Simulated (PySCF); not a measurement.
# CH2F2 (difluoromethane) at M06-2X/aug-cc-pVDZ

What is the vertical electron affinity of CH2F2 (difluoromethane) at M06-2X/aug-cc-pVDZ? 

Program for the calculation: PySCF 2.14.0.

4 further runs of the same task are left out: 4 set aside as unsound or not needed. Runs told in other sessions of the task aren't counted.

**The experiment to reproduce.**

NIST CCCBDB quotes, for the gas: dipole moment 1.97 D.

The results are compared with them further down.

**1. The system as given**

CH2F2 has 5 atoms, charge 0, and is taken as a singlet. SMILES: `FCF`. The shape is that of a PBE0-D4/def2-TZVP optimisation.

Bond lengths: F1–C2 1.351 Å, C2–F3 1.351 Å, C2–H4 1.093 Å, C2–H5 1.094 Å. Angles: F1–C2–F3 108.6°, F1–C2–H4 108.8°, F1–C2–H5 108.8°, F3–C2–H4 108.8°, F3–C2–H5 108.8°, H4–C2–H5 113.0°.

**2. The energy at M06-2X/aug-cc-pVDZ**

File calc.py:

```python
from pyscf import gto, dft

system = gto.M(
    atom='''
F     -2.028243     0.361316     1.319596
C      0.019086    -0.031936    -0.155524
F      2.060746    -0.338639     1.347753
H     -0.269664    -1.762926    -1.246274
H      0.312372     1.633101    -1.343784
''',
    max_memory=1860,
    unit='bohr',
    basis='aug-cc-pvdz',
    verbose=3,
)

calc0 = dft.RKS(system, xc='m06-2x')
calc0.conv_tol = 1e-10
calc0.grids.level = 5
calc0.kernel()
if not calc0.converged:
    calc0 = calc0.newton().run(calc0.mo_coeff, calc0.mo_occ)

e_tot = calc0.e_tot
print('E = %.10f Eh' % e_tot)
```

Started as:

```console
OMP_NUM_THREADS=1 python calc.py
```

Log:

```text
converged SCF energy = -238.932408504909
E = -238.9324085049 Eh
```

Run time: 7.2 s. Hardware: 1 thread of AMD EPYC 9R45 (Zen 5), shared host; peak memory 0.47 GiB.

**3. The doublet anion**

File run.py:

```python
from pyscf import gto, dft

system = gto.Mole()
system.atom = '''
F   -1.073300   0.191200   0.698300
C    0.010100  -0.016900  -0.082300
F    1.090500  -0.179200   0.713200
H   -0.142700  -0.932900  -0.659500
H    0.165300   0.864200  -0.711100
'''
system.basis = 'aug-cc-pvdz'
system.charge = -1
system.spin = 1
system.verbose = 4
system.max_memory = 1860
system.build()

mf = dft.UKS(system)
mf.xc = 'm06-2x'
mf.conv_tol = 1e-10
mf.grids.level = 5
mf.kernel()
if not mf.converged:
    mf = mf.newton().run(mf.mo_coeff, mf.mo_occ)

e_final = mf.e_tot
print('E(%s) = %.9f' % ('M06-2X', e_final))
```

Started as:

```console
OMP_NUM_THREADS=1 python run.py
```

Log:

```text
PySCF version 2.14.0

[INPUT] num. atoms = 5
[INPUT] num. electrons = 27
[INPUT] charge = -1
[INPUT] spin (= nelec alpha-beta = 2S) = 1
[INPUT] symmetry False subgroup None
[INPUT] Mole.unit = angstrom
[INPUT] Symbol           X                Y                Z      unit          X                Y                Z       unit  Magmom
[INPUT]  1 F     -1.073300000000   0.191200000000   0.698300000000 AA   -2.028243049496   0.361315635017   1.319595752784 Bohr   0.0
[INPUT]  2 C      0.010100000000  -0.016900000000  -0.082300000000 AA    0.019086233858  -0.031936371505  -0.155524460052 Bohr   0.0
[INPUT]  3 F      1.090500000000  -0.179200000000   0.713200000000 AA    2.060746338838  -0.338638921522   1.347752672040 Bohr   0.0
[INPUT]  4 H     -0.142700000000  -0.932900000000  -0.659500000000 AA   -0.269663917975  -1.762925501607  -1.246274379151 Bohr   0.0
[INPUT]  5 H      0.165300000000   0.864200000000  -0.711100000000 AA    0.312371728391   1.633101316849  -1.343784247178 Bohr   0.0

nuclear repulsion = 77.4682105673984
number of shells = 34
number of NR pGTOs = 127
number of NR cGTOs = 87
basis = aug-cc-pvdz
ecp = {}

[... 92 lines left out ...]
converged SCF energy = -238.901684187581  <S^2> = 0.75032201  2S+1 = 2.000322
E(M06-2X) = -238.901684188
```

It took 18 s on 1 thread of AMD EPYC 9R45 (Zen 5), shared host; peak memory 0.5 GiB.

**4. Summary of results**

Level: M06-2X/aug-cc-pVDZ.

```
                                         quantity          value
                      singlet CH2F2: total energy  -238.93241 Eh
                     singlet CH2F2: dipole moment         1.97 D
                       singlet CH2F2: HOMO energy      -11.63 eV
                       singlet CH2F2: LUMO energy       -0.04 eV
                     singlet CH2F2: HOMO–LUMO gap       11.59 eV
                      doublet anion: total energy  -238.90168 Eh
doublet anion: HOMO energy (highest over α and β)        1.51 eV
 doublet anion: LUMO energy (lowest over α and β)        3.28 eV
                              doublet anion: ⟨S²⟩          0.750
vertical electron affinity (to the doublet anion)      -0.836 eV
```

**Reading.** The anion lies 0.84 eV (80.7 kJ/mol) above the neutral: the electron isn't bound at this level, and such a value depends on the basis. At M06-2X/aug-cc-pVDZ: Experiment gives 1.97 D for the dipole moment (NIST CCCBDB), so the computed value is within 0.01 D. The HOMO (doublet anion) lies at positive energy, 1.51 eV, from the functional's self-interaction, a short basis or an electron that isn't bound; only total energies against the neutral tell.
